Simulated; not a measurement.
PtS2:
Space group P-3m1 (No. 164); a = b = 3.583 Å, c = 4.668 Å, α = β = 90.00°, γ = 120.00°

```csv
atom,site,symmetry,x,y,z
Pt,1a,-3m.,0.0000,0.0000,0.0000
S,2d,3m.,0.3333,0.6667,0.2584
```

Relaxed with PBE+D3(BJ).

Q: Which orbitals make up the states near the Fermi level at the PBE+D3(BJ) level (PAW)?

A: Within 0.5 eV of the Fermi level: S 3p 56 %, Pt 5d 34 %, S 3s 7 %. Projections are on Löwdin-orthogonalised atomic valence shells; empty p or d shells of many metals are not among them.

Q: Tabulate the density of states.

A: States/eV per cell of 3 atoms, in 0.25 eV bins, energy from the Fermi level.

```tsv
E (eV)	total	S 3p	Pt 5d	Pt 6s
-7.85	0.68	0.39	0.18	0.09
-7.60	1.33	0.75	0.36	0.16
-7.35	3.37	1.87	1.18	0.23
-7.10	2.34	1.20	0.99	0.09
-6.85	4.04	1.89	2.01	0.06
-6.60	3.80	1.67	2.01	0.04
-6.35	2.59	1.18	1.24	0.07
-6.10	2.98	1.52	1.12	0.14
-5.85	2.23	1.05	0.90	0.10
-5.60	1.13	0.46	0.56	0.03
-5.35	2.00	0.87	0.97	0.05
-5.10	2.82	1.13	1.42	0.09
-4.85	4.19	1.48	2.38	0.07
-4.60	4.06	1.32	2.52	0.05
-4.35	1.71	0.50	1.15	0.01
-4.10	0.59	0.33	0.23	0.01
-3.85	1.66	0.61	0.98	0.02
-3.60	5.12	1.06	3.78	0.15
-3.35	3.97	1.31	2.32	0.16
-3.10	2.10	1.05	0.90	0.05
-2.85	2.30	1.18	0.99	0.03
-2.60	2.79	1.52	1.14	0.03
-2.35	2.60	1.57	0.92	0.02
-2.10	3.27	2.10	1.04	0.02
-1.85	2.79	1.96	0.70	0.02
-1.60	1.97	1.44	0.42	0.01
-1.35	0.95	0.66	0.23	0.01
-1.10	0.79	0.58	0.16	0.01
-0.85	0.72	0.54	0.13	0.01
-0.60	0.64	0.50	0.10	0.01
-0.35	0.25	0.22	0.02	0.00
-0.10	0.04	0.04	0.00	0.00
0.15	0.49	0.23	0.20	0.00
0.40	1.38	0.70	0.53	0.00
0.65	1.86	1.02	0.65	0.01
0.90	2.53	1.52	0.80	0.01
1.15	2.36	1.49	0.69	0.01
1.40	2.75	1.79	0.77	0.02
1.65	2.44	1.62	0.68	0.01
1.90	1.88	1.27	0.52	0.00
2.15	0.31	0.21	0.09	0.00
2.40	0.00	0.00	0.00	0.00
2.65	0.00	0.00	0.00	0.00
2.90	0.00	0.00	0.00	0.00
3.15	0.00	0.00	0.00	0.00
3.40	0.00	0.00	0.00	0.00
3.65	0.01	0.00	0.00	0.00
3.90	0.03	0.00	0.00	0.00
4.15	0.05	0.00	0.00	0.00
4.40	0.33	0.05	0.00	0.09
4.65	1.16	0.22	0.02	0.33
```

The PBE+D3(BJ) relaxation kept the symmetry of its start; of distortions, only those at the zone centre were tested. The run is not spin-polarised. The measured gap is 0.70 eV (bulk, cited; temperature not stated; as given in Two-dimensional noble-metal chalcogenides and phosphochalcogenides, Angew. Chem. Int. Ed. (2020), anie201914886, PMC7463173), which this level misses. Scalar-relativistic: spin–orbit coupling is off unless named, which matters more the heavier the elements.

Potentials: the later of the program's two PAW sets.
